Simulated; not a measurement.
# The sulfur atom (triplet): the correlation ladder, cc-pVTZ, part 2 of 2

Gaussian basis; cc-pVTZ, core rule «outside noble gas», up to 5 orbitals frozen. The steps go on from the part before.

### 10 CASSCF and MRCISD+Q, 6 electrons in 4 orbitals

in.yaml

```yaml
crystal:
  periodic: [false, false, false]
  atoms:
    - {symbol: S, position_ang: [0.000000, 0.000000, 0.000000]}
basis:
  gaussian: {orbitals: cc-pVTZ}
magnetization: {spin_polarized: false, initial_magnetization: 2}
correlation: {method: fic_mrcisd_q, electrons: outside_noble_gas, active_space: {window: {electrons: 6, orbitals: 4}, shells: [{species: S, l: s, shell: 3}, {species: S, l: p, shell: 3}]}}
```

On the command line:

```sh
$ dft run in.yaml --threads 1 --pin off --events-out ev --progress --plain --max-ram 2393MiB
```

Log (excerpt; [...] marks lines left out):

```text
Functional definition: HF
  name "HF"
  cite "Fock, Z. Phys. 61, 126 (1930) doi:10.1007/BF01340294"
  parent pbe
[...]
306 factors; integrals over basis functions are off by at most 3.3e-8 eV
[...]
mean field -10816.62432996 eV, -397.5036123546 hartree, gradient 2.1e-6 eV, S^2 2.000000; 3 other end points of the search recorded, 0 dependent functions left out
reference -10816.62432996 eV, -397.5036123546 hartree; 9, 7 occupied and 25, 27 virtual orbitals, 306 factors
state -10816.62432996 eV, -397.5036123546 hartree
contracted CI cycle   1: correlation 0.00000000 eV, 0.0000000000 hartree, residual 1.60e1 eV
contracted CI cycle   2: correlation -3.69120207 eV, -0.1356491740 hartree, residual 2.50e0 eV
contracted CI cycle   3: correlation -3.80817411 eV, -0.1399478174 hartree, residual 4.91e-1 eV
contracted CI cycle   4: correlation -3.81227047 eV, -0.1400983557 hartree, residual 8.61e-2 eV
contracted CI cycle   5: correlation -3.81240589 eV, -0.1401033322 hartree, residual 1.77e-2 eV
contracted CI cycle   6: correlation -3.81241094 eV, -0.1401035179 hartree, residual 3.19e-3 eV
contracted CI cycle   7: correlation -3.81241111 eV, -0.1401035241 hartree, residual 6.53e-4 eV
state -10816.62432996 eV, -397.5036123546 hartree; corrected -10820.69953358 eV, -397.6533733253 hartree
Total energy: -10820.69953358 eV, -397.6533733253 hartree
Checks for a lower state left out: starts, orbital_swaps
```

Wall time 0.36 s (1 thread of Arm Neoverse V2, shared host).

From the report: 2 determinants; active occupations 2.00, 2.00, 1.00, 1.00.

### 11 CASSCF and MRCISD+Q(relaxed), 6 electrons in 4 orbitals

in.yaml

```yaml
crystal:
  periodic: [false, false, false]
  atoms:
    - {symbol: S, position_ang: [0.000000, 0.000000, 0.000000]}
basis:
  gaussian: {orbitals: cc-pVTZ}
magnetization: {spin_polarized: false, initial_magnetization: 2}
correlation: {method: fic_mrcisd_q_relaxed, electrons: outside_noble_gas, active_space: {window: {electrons: 6, orbitals: 4}, shells: [{species: S, l: s, shell: 3}, {species: S, l: p, shell: 3}]}}
```

Launched as before.

Log (excerpt; [...] marks lines left out):

```text
Functional definition: HF
  name "HF"
  cite "Fock, Z. Phys. 61, 126 (1930) doi:10.1007/BF01340294"
  parent pbe
[...]
306 factors; integrals over basis functions are off by at most 3.3e-8 eV
[...]
mean field -10816.62432996 eV, -397.5036123546 hartree, gradient 2.1e-6 eV, S^2 2.000000; 3 other end points of the search recorded, 0 dependent functions left out
reference -10816.62432996 eV, -397.5036123546 hartree; 9, 7 occupied and 25, 27 virtual orbitals, 306 factors
state -10816.62432996 eV, -397.5036123546 hartree
contracted CI cycle   1: correlation 0.00000000 eV, 0.0000000000 hartree, residual 1.60e1 eV
contracted CI cycle   2: correlation -3.69120207 eV, -0.1356491740 hartree, residual 2.50e0 eV
contracted CI cycle   3: correlation -3.80817411 eV, -0.1399478174 hartree, residual 4.91e-1 eV
contracted CI cycle   4: correlation -3.81227047 eV, -0.1400983557 hartree, residual 8.61e-2 eV
contracted CI cycle   5: correlation -3.81240589 eV, -0.1401033322 hartree, residual 1.77e-2 eV
contracted CI cycle   6: correlation -3.81241094 eV, -0.1401035179 hartree, residual 3.19e-3 eV
contracted CI cycle   7: correlation -3.81241111 eV, -0.1401035241 hartree, residual 6.53e-4 eV
state -10816.62432996 eV, -397.5036123546 hartree; corrected -10820.69953358 eV, -397.6533733253 hartree
Total energy: -10820.69953358 eV, -397.6533733253 hartree
Checks for a lower state left out: starts, orbital_swaps
```

Run time: 0.36 s. Hardware: 1 thread of Arm Neoverse V2, shared host.

From the report: 2 determinants; active occupations 2.00, 2.00, 1.00, 1.00.

### 12 CASSCF and NEVPT4(SD), 6 electrons in 4 orbitals

in.yaml

```yaml
crystal:
  periodic: [false, false, false]
  atoms:
    - {symbol: S, position_ang: [0.000000, 0.000000, 0.000000]}
basis:
  gaussian: {orbitals: cc-pVTZ}
magnetization: {spin_polarized: false, initial_magnetization: 2}
correlation: {method: fic_nevpt4_sd, electrons: outside_noble_gas, active_space: {window: {electrons: 6, orbitals: 4}, shells: [{species: S, l: s, shell: 3}, {species: S, l: p, shell: 3}]}}
```

Launched as before.

Log:

```text
Functional definition: HF
  name "HF"
  cite "Fock, Z. Phys. 61, 126 (1930) doi:10.1007/BF01340294"
  parent pbe
  exchange = exact_x
  correlation = 0
306 factors; integrals over basis functions are off by at most 3.3e-8 eV
mean field evaluation 1: about -10816.4315 eV, gradient 5.4e0 eV
mean field evaluation 2: about -10816.4315 eV, gradient 5.4e0 eV
mean field evaluation 4: about -10816.6238 eV, gradient 2.9e-1 eV
mean field evaluation 8: about -10816.6243 eV, gradient 4.8e-4 eV
mean field evaluation 16: about -10816.6243 eV, gradient 1.9e-6 eV
mean field -10816.62432996 eV, -397.5036123546 hartree, gradient 2.1e-6 eV, S^2 2.000000; 3 other end points of the search recorded, 0 dependent functions left out
reference -10816.62432996 eV, -397.5036123546 hartree; 9, 7 occupied and 25, 27 virtual orbitals, 306 factors
state -10816.62432996 eV, -397.5036123546 hartree
state -10816.62432996 eV, -397.5036123546 hartree; corrected -10820.60613597 eV, -397.6499410266 hartree
Total energy: -10820.60613597 eV, -397.6499410266 hartree
Checks for a lower state left out: starts, orbital_swaps
```

Wall time 0.33 s (1 thread of Arm Neoverse V2, shared host).

From the report: 2 determinants; active occupations 2.00, 2.00, 1.00, 1.00.

### 13 CASSCF and NEVPT2, 6 electrons in 4 orbitals

in.yaml

```yaml
crystal:
  periodic: [false, false, false]
  atoms:
    - {symbol: S, position_ang: [0.000000, 0.000000, 0.000000]}
basis:
  gaussian: {orbitals: cc-pVTZ}
magnetization: {spin_polarized: false, initial_magnetization: 2}
correlation: {method: sc_nevpt2, electrons: outside_noble_gas, active_space: {window: {electrons: 6, orbitals: 4}, shells: [{species: S, l: s, shell: 3}, {species: S, l: p, shell: 3}]}}
```

The command is unchanged.

Log:

```text
Functional definition: HF
  name "HF"
  cite "Fock, Z. Phys. 61, 126 (1930) doi:10.1007/BF01340294"
  parent pbe
  exchange = exact_x
  correlation = 0
306 factors; integrals over basis functions are off by at most 3.3e-8 eV
mean field evaluation 1: about -10816.4315 eV, gradient 5.4e0 eV
mean field evaluation 2: about -10816.4315 eV, gradient 5.4e0 eV
mean field evaluation 4: about -10816.6238 eV, gradient 2.9e-1 eV
mean field evaluation 8: about -10816.6243 eV, gradient 4.8e-4 eV
mean field evaluation 16: about -10816.6243 eV, gradient 1.9e-6 eV
mean field -10816.62432996 eV, -397.5036123546 hartree, gradient 2.1e-6 eV, S^2 2.000000; 3 other end points of the search recorded, 0 dependent functions left out
reference -10816.62432996 eV, -397.5036123546 hartree; 9, 7 occupied and 25, 27 virtual orbitals, 306 factors
state -10816.62432996 eV, -397.5036123546 hartree
state -10816.62432996 eV, -397.5036123546 hartree; corrected -10819.73380410 eV, -397.6178834216 hartree
Total energy: -10819.73380410 eV, -397.6178834216 hartree
Checks for a lower state left out: starts, orbital_swaps
```

Wall time 0.21 s (1 thread of Arm Neoverse V2, shared host).

From the report: 2 determinants; active occupations 2.00, 2.00, 1.00, 1.00.

### 14 Natural occupations

Natural occupations of the CASSCF valence state about the gap (report; correlated orbitals 1 to 4): 2.000, 2.000, 1.000, 1.000. The count of effectively unpaired electrons, Σ n²(2 − n)², is 2.00; a single determinant of this spin has 2.

### 15 Misses and costs

The yardstick is UCCSDT(Q), where the cluster series has nearly closed. Rows without a time come out of other runs: HF, MP2 and CCSD of CCSD(T), CCSDT of CCSDT(Q), CASSCF and MRCISD of the multireference runs.

Differences are taken before rounding.

| method | energy from the lowest RHF (meV) | from UCCSDT(Q) (meV) | time |
| --- | --- | --- | --- |
| RHF | 0.0 | +4098.4 |  |
| UHF | -153.9 | +3944.4 |  |
| RMP2 | -3361.0 | +737.4 |  |
| UMP2 | -3324.9 | +773.4 |  |
| CISD | -3857.5 | +240.8 | 1.1 s |
| RCCSD | -3942.7 | +155.7 |  |
| UCCSD | -3949.1 | +149.2 |  |
| RCCSD(T) | -4073.3 | +25.0 | 0.36 s |
| UCCSD(T) | -4074.5 | +23.8 | 0.36 s |
| BCCD(T) | -4073.3 | +25.0 | 0.48 s |
| RCCSDT | -4093.5 | +4.8 |  |
| UCCSDT | -4095.1 | +3.2 |  |
| CISDTQ | -4094.7 | +3.6 | 4.7 s |
| RCCSDT(Q) | -4097.1 | +1.3 | 2.6 s |
| UCCSDT(Q) | -4098.4 | 0 | 2.4 s |
| CASSCF valence | 0.0 | +4098.4 |  |
| NEVPT2 valence | -3109.5 | +988.9 | 0.21 s |
| NEVPT4(SD) valence | -3981.8 | +116.6 | 0.33 s |
| MRCISD valence | -3812.4 | +286.0 |  |
| MRCISD+Q valence | -4075.2 | +23.2 | 0.36 s |
| MRCISD+Q(relaxed) valence | -4075.2 | +23.2 | 0.36 s |

Among the levels timed on like hardware and quicker than the yardstick, those that no quicker one beats, quickest first: NEVPT2 valence (0.21 s, +988.9 meV); NEVPT4(SD) valence (0.33 s, +116.6 meV); MRCISD+Q valence (0.36 s, +23.2 meV). Runs this short are mostly start-up, so their order is noise.

### 16 Results

This closing draws on all 2 parts.

```
                         quantity                                                                                                        value
   UCCSDT(Q) below the RHF energy                                                                                                   -4.0984 eV
              RMP2 from UCCSDT(Q)                                                                                                   +737.4 meV
              UMP2 from UCCSDT(Q)                                                                                                   +773.4 meV
             RCCSD from UCCSDT(Q)                                                                                                   +155.7 meV
          RCCSD(T) from UCCSDT(Q)                                                                                                    +25.0 meV
          UCCSD(T) from UCCSDT(Q)                                                                                                    +23.8 meV
         RCCSDT(Q) from UCCSDT(Q)                                                                                                     +1.3 meV
    NEVPT2 valence from UCCSDT(Q)                                                                                                   +988.9 meV
NEVPT4(SD) valence from UCCSDT(Q)                                                                                                   +116.6 meV
  MRCISD+Q valence from UCCSDT(Q)                                                                                                    +23.2 meV
levels within 1 kcal/mol (43 meV)  RCCSD(T), UCCSD(T), BCCD(T), RCCSDT, UCCSDT, CISDTQ, RCCSDT(Q), MRCISD+Q valence, MRCISD+Q(relaxed) valence
                    T1 diagnostic                                                                                                        0.015
   effectively unpaired electrons                                                                                                         2.00
```

What this shows: RCCSD(T) lands +25.0 meV from the yardstick (0.6 % of the correlation energy). One determinant dominates. Of the multireference levels listed MRCISD+Q valence comes nearest in total energy (+23.2 meV), which doesn't show that its space is the better one. These misses are within one basis, not against nature; the frozen cores of restricted and unrestricted runs differ, which can shift their rows.
